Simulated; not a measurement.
# AlB (quintet): wave-function methods side by side, cc-pVDZ, part 2 of 2

Gaussian basis; cc-pVDZ, core rule «outside noble gas», up to 6 orbitals frozen. Earlier steps stand in the parts before.

### 8 CCSDT(Q) on UHF

The input, in.yaml:

```yaml
crystal:
  periodic: [false, false, false]
  atoms:
    - {symbol: B, position_ang: [0.000000, 0.000000, 0.000000]}
    - {symbol: Al, position_ang: [0.000000, 0.000000, 2.023407]}
basis:
  gaussian: {orbitals: cc-pVDZ}
magnetization: {spin_polarized: true, initial_magnetization: 4}
correlation: {method: ccsdt_q, electrons: outside_noble_gas}
```

Launch:

```
$ dft run in.yaml --threads 1 --pin off --events-out ev --progress --plain --max-ram 2393MiB
```

The log of the run, shortened:

```text
Functional definition: HF
  name "HF"
  cite "Fock, Z. Phys. 61, 126 (1930) doi:10.1007/BF01340294"
  parent pbe
[...]
577 factors; integrals over basis functions are off by at most 2.0e-7 eV
[...]
mean field -7249.90947572 eV, -266.4292590675 hartree, gradient 1.6e-6 eV, S^2 6.002550; 9 other end points of the search recorded, 0 dependent functions left out
determinant -7249.90947572 eV, -266.4292590675 hartree, with singles and doubles -7252.54059814 eV, -266.5259510332 hartree
determinant -7248.14517432 eV, -266.3644221870 hartree, with singles and doubles -7250.07658296 eV, -266.4354001453 hartree
determinant -7247.57607460 eV, -266.3435081581 hartree, with singles and doubles -7249.76489622 eV, -266.4239458688 hartree
determinant -7246.76133577 eV, -266.3135670584 hartree, with singles and doubles -7249.70083102 eV, -266.4215915163 hartree
6 core orbitals not correlated: weight in the atoms' cores, before any rotation towards them, 1.000 or more for the frozen orbitals, at most 0.000 for the correlated occupied ones
reference -7249.90947572 eV, -266.4292590675 hartree; 5, 1 occupied and 21, 25 virtual orbitals, 577 factors
second order -2.08725633 eV of doubles, -0.00000000 eV of singles
cycle   1  -2.43681517 eV  change   -3.5e-1 eV  update   8.1e-2
[...]
cycle  16  -2.81892110 eV  change   -5.4e-9 eV  update   4.9e-7
perturbative correction -0.01247579 eV, -0.0004584768 hartree
Total energy: -7252.74087261 eV, -266.5333109839 hartree
```

Run time: 2.9 s. Hardware: 1 thread of Intel Xeon Platinum 8488C, shared host.

From the report: ⟨S²⟩ of the determinant 6.003 (pure quintet: 6.00); correlation -2.8314 eV; T1 0.034; largest double amplitude 0.11.

### 9 CISDTQ

The input, in.yaml:

```yaml
crystal:
  periodic: [false, false, false]
  atoms:
    - {symbol: B, position_ang: [0.000000, 0.000000, 0.000000]}
    - {symbol: Al, position_ang: [0.000000, 0.000000, 2.023407]}
basis:
  gaussian: {orbitals: cc-pVDZ}
magnetization: {spin_polarized: false, initial_magnetization: 4}
correlation: {active_space: {ras: {orbitals: [1, 4, 21], electrons: 6, max_holes: 4, max_particles: 4}, fixed_orbitals: true}}
```

Launched as before.

The log of the run:

```text
Functional definition: HF
  name "HF"
  cite "Fock, Z. Phys. 61, 126 (1930) doi:10.1007/BF01340294"
  parent pbe
  exchange = exact_x
  correlation = 0
315 factors; integrals over basis functions are off by at most 8.9e-4 eV
mean field evaluation 1: about -7248.8462 eV, gradient 7.4e0 eV
mean field evaluation 2: about -7248.9406 eV, gradient 7.6e0 eV
mean field evaluation 4: about -7249.8230 eV, gradient 1.9e0 eV
mean field evaluation 8: about -7249.8860 eV, gradient 3.2e-1 eV
mean field evaluation 16: about -7249.8917 eV, gradient 2.6e-5 eV
mean field evaluation 32: about -7249.8864 eV, gradient 2.0e-1 eV
mean field -7249.89165667 eV, -266.4286042295 hartree, gradient 2.3e-6 eV, S^2 6.000000; 4 other end points of the search recorded, 0 dependent functions left out
reference -7249.89165667 eV, -266.4286042295 hartree; 11, 7 occupied and 21, 25 virtual orbitals, 315 factors
state -7252.74044192 eV, -266.5332951567 hartree
Total energy: -7252.74044192 eV, -266.5332951567 hartree
```

Run time: 12 s. Hardware: 1 thread of Intel Xeon Platinum 8488C, shared host.

From the report: 139,027 determinants.

### 10 CASSCF and MRCISD+Q, 6 electrons in 8 orbitals

The input, in.yaml:

```yaml
crystal:
  periodic: [false, false, false]
  atoms:
    - {symbol: B, position_ang: [0.000000, 0.000000, 0.000000]}
    - {symbol: Al, position_ang: [0.000000, 0.000000, 2.023407]}
basis:
  gaussian: {orbitals: cc-pVDZ}
magnetization: {spin_polarized: false, initial_magnetization: 4}
correlation: {method: fic_mrcisd_q, electrons: outside_noble_gas, active_space: {window: {electrons: 6, orbitals: 8}, shells: [{species: Al, l: s, shell: 3}, {species: Al, l: p, shell: 3}, {species: B, l: s, shell: 2}, {species: B, l: p, shell: 2}]}}
```

Launched as before.

The log of the run, shortened:

```text
Functional definition: HF
  name "HF"
  cite "Fock, Z. Phys. 61, 126 (1930) doi:10.1007/BF01340294"
  parent pbe
[...]
577 factors; integrals over basis functions are off by at most 2.0e-7 eV
[...]
mean field -7249.89168383 eV, -266.4286052276 hartree, gradient 2.3e-6 eV, S^2 6.000000; 4 other end points of the search recorded, 0 dependent functions left out
reference -7249.89168383 eV, -266.4286052276 hartree; 11, 7 occupied and 21, 25 virtual orbitals, 577 factors
state -7251.31120269 eV, -266.4807715836 hartree
contracted CI cycle   1: correlation 0.00000000 eV, 0.0000000000 hartree, residual 7.04e0 eV
contracted CI cycle   2: correlation -1.31858111 eV, -0.0484569621 hartree, residual 1.51e0 eV
contracted CI cycle   3: correlation -1.36961055 eV, -0.0503322593 hartree, residual 3.13e-1 eV
contracted CI cycle   4: correlation -1.37194278 eV, -0.0504179672 hartree, residual 7.47e-2 eV
contracted CI cycle   5: correlation -1.37207093 eV, -0.0504226766 hartree, residual 2.00e-2 eV
contracted CI cycle   6: correlation -1.37208037 eV, -0.0504230235 hartree, residual 5.08e-3 eV
contracted CI cycle   7: correlation -1.37208095 eV, -0.0504230449 hartree, residual 1.26e-3 eV
contracted CI cycle   8: correlation -1.37208099 eV, -0.0504230463 hartree, residual 3.25e-4 eV
state -7251.31120269 eV, -266.4807715836 hartree; corrected -7252.74188462 eV, -266.5333481748 hartree
Total energy: -7252.74188462 eV, -266.5333481748 hartree
Checks for a lower state left out: starts, orbital_swaps
```

Wall time 1.6 s (1 thread of Intel Xeon Platinum 8488C, shared host).

From the report: 120 determinants; active occupations 1.93, 1.02, 0.99, 0.97, 0.97, 0.04, 0.04, 0.03.

### 11 CASSCF and NEVPT2, 6 electrons in 8 orbitals

The input, in.yaml:

```yaml
crystal:
  periodic: [false, false, false]
  atoms:
    - {symbol: B, position_ang: [0.000000, 0.000000, 0.000000]}
    - {symbol: Al, position_ang: [0.000000, 0.000000, 2.023407]}
basis:
  gaussian: {orbitals: cc-pVDZ}
magnetization: {spin_polarized: false, initial_magnetization: 4}
correlation: {method: sc_nevpt2, electrons: outside_noble_gas, active_space: {window: {electrons: 6, orbitals: 8}, shells: [{species: Al, l: s, shell: 3}, {species: Al, l: p, shell: 3}, {species: B, l: s, shell: 2}, {species: B, l: p, shell: 2}]}}
```

Same command.

The log of the run:

```text
Functional definition: HF
  name "HF"
  cite "Fock, Z. Phys. 61, 126 (1930) doi:10.1007/BF01340294"
  parent pbe
  exchange = exact_x
  correlation = 0
577 factors; integrals over basis functions are off by at most 2.0e-7 eV
mean field evaluation 1: about -7248.8448 eV, gradient 7.4e0 eV
mean field evaluation 2: about -7248.9405 eV, gradient 7.6e0 eV
mean field evaluation 4: about -7249.8230 eV, gradient 1.9e0 eV
mean field evaluation 8: about -7249.8860 eV, gradient 3.2e-1 eV
mean field evaluation 16: about -7249.8917 eV, gradient 2.6e-5 eV
mean field evaluation 32: about -7249.8864 eV, gradient 2.0e-1 eV
mean field -7249.89168383 eV, -266.4286052276 hartree, gradient 2.3e-6 eV, S^2 6.000000; 4 other end points of the search recorded, 0 dependent functions left out
reference -7249.89168383 eV, -266.4286052276 hartree; 11, 7 occupied and 21, 25 virtual orbitals, 577 factors
state -7251.31120269 eV, -266.4807715836 hartree
state -7251.31120269 eV, -266.4807715836 hartree; corrected -7252.34576928 eV, -266.5187912046 hartree
Total energy: -7252.34576928 eV, -266.5187912046 hartree
Checks for a lower state left out: starts, orbital_swaps
```

Run time: 0.73 s. Hardware: 1 thread of Intel Xeon Platinum 8488C, shared host.

From the report: 120 determinants; active occupations 1.93, 1.02, 0.99, 0.97, 0.97, 0.04, 0.04, 0.03.

### 12 Full CI

The input, in.yaml:

```yaml
crystal:
  periodic: [false, false, false]
  atoms:
    - {symbol: B, position_ang: [0.000000, 0.000000, 0.000000]}
    - {symbol: Al, position_ang: [0.000000, 0.000000, 2.023407]}
basis:
  gaussian: {orbitals: cc-pVDZ}
magnetization: {spin_polarized: false, initial_magnetization: 4}
correlation: {method: fci, electrons: outside_noble_gas}
```

The command is unchanged.

The log of the run, shortened:

```text
Functional definition: HF
  name "HF"
  cite "Fock, Z. Phys. 61, 126 (1930) doi:10.1007/BF01340294"
  parent pbe
[...]
577 factors; integrals over basis functions are off by at most 2.0e-7 eV
[...]
mean field -7249.89168383 eV, -266.4286052276 hartree, gradient 2.3e-6 eV, S^2 6.000000; 4 other end points of the search recorded, 0 dependent functions left out
[...]
6 core orbitals not correlated: weight in the atoms' cores, before any rotation towards them, 1.000 or more for the frozen orbitals, at most 0.000 for the correlated occupied ones
reference -7249.89168383 eV, -266.4286052276 hartree; 5, 1 occupied and 21, 25 virtual orbitals, 577 factors
state -7252.74233628 eV, -266.5333647728 hartree
Total energy: -7252.74233628 eV, -266.5333647728 hartree
```

Run time: 35 s. Hardware: 1 thread of Intel Xeon Platinum 8488C, shared host.

From the report: 429,776 determinants, symmetry A2.

### 13 Natural occupations

Natural occupations of the FCI state about the gap (report; correlated orbitals 1 to 10): 1.907, 1.008, 0.980, 0.960, 0.960, 0.049, 0.049, 0.028, 0.008, 0.008. The count of effectively unpaired electrons, Σ n²(2 − n)², is 4.05; a single determinant of this spin has 4.

### 14 Misses and costs

The yardstick is full CI for this spin, exact in this basis with these frozen cores. Rows without a time come out of other runs: HF, MP2 and CCSD of CCSD(T), CCSDT of CCSDT(Q), CASSCF and MRCISD of the multireference runs. The times of RCCSD(T), UCCSD(T) include forces.

Differences are taken before rounding.

| method | energy from the lowest RHF (meV) | from FCI (meV) | time |
| --- | --- | --- | --- |
| RHF | 0.0 | +2850.7 |  |
| UHF | -17.8 | +2832.9 |  |
| RMP2 | -2105.8 | +744.9 |  |
| UMP2 | -2105.1 | +745.6 |  |
| CISD | -2656.7 | +194.0 | 0.97 s |
| RCCSD | -2647.7 | +203.0 |  |
| UCCSD | -2649.1 | +201.5 |  |
| RCCSD(T) | -2795.3 | +55.4 | 1.9 s |
| UCCSD(T) | -2795.9 | +54.8 | 2.1 s |
| BCCD(T) | -2791.9 | +58.8 | 1.4 s |
| RCCSDT | -2836.0 | +14.6 |  |
| UCCSDT | -2836.7 | +13.9 |  |
| CISDTQ | -2848.8 | +1.9 | 12 s |
| RCCSDT(Q) | -2847.8 | +2.8 | 3.8 s |
| UCCSDT(Q) | -2849.2 | +1.5 | 2.9 s |
| CASSCF valence | -1419.5 | +1431.1 |  |
| NEVPT2 valence | -2454.1 | +396.6 | 0.73 s |
| MRCISD valence | -2791.6 | +59.1 |  |
| MRCISD+Q valence | -2850.2 | +0.5 | 1.6 s |
| FCI | -2850.7 | 0 | 35 s |

Among the levels timed on like hardware and quicker than the yardstick, those that no quicker one beats, quickest first: NEVPT2 valence (0.73 s, +396.6 meV); CISD (0.97 s, +194.0 meV); BCCD(T) (1.4 s, +58.8 meV); MRCISD+Q valence (1.6 s, +0.5 meV).

### 15 Results

The summary covers parts 1 to 2.

```
                         quantity                                                           value
         FCI below the RHF energy                                                      -2.8507 eV
                    RMP2 from FCI                                                      +744.9 meV
                    UMP2 from FCI                                                      +745.6 meV
                   RCCSD from FCI                                                      +203.0 meV
                RCCSD(T) from FCI                                                       +55.4 meV
                UCCSD(T) from FCI                                                       +54.8 meV
               RCCSDT(Q) from FCI                                                        +2.8 meV
               UCCSDT(Q) from FCI                                                        +1.5 meV
          NEVPT2 valence from FCI                                                      +396.6 meV
        MRCISD+Q valence from FCI                                                        +0.5 meV
levels within 1 kcal/mol (43 meV)  RCCSDT, UCCSDT, CISDTQ, RCCSDT(Q), UCCSDT(Q), MRCISD+Q valence
                    T1 diagnostic                                                           0.032
   effectively unpaired electrons                                                            4.05
```

What this shows: RCCSD(T) lands +55.4 meV from the yardstick (1.9 % of the correlation energy). One determinant dominates. Of the multireference levels listed MRCISD+Q valence comes nearest in total energy (+0.5 meV), which doesn't show that its space is the better one. These misses are within one basis, not against nature; the frozen cores of restricted and unrestricted runs differ, which can shift their rows.

MRCISD+Q valence reaches 0.5 meV from the reference in 1.6 s, where FCI took 35 s; the quickest level in the cost chart, NEVPT2 valence, takes 0.73 s and misses by 396.6 meV.
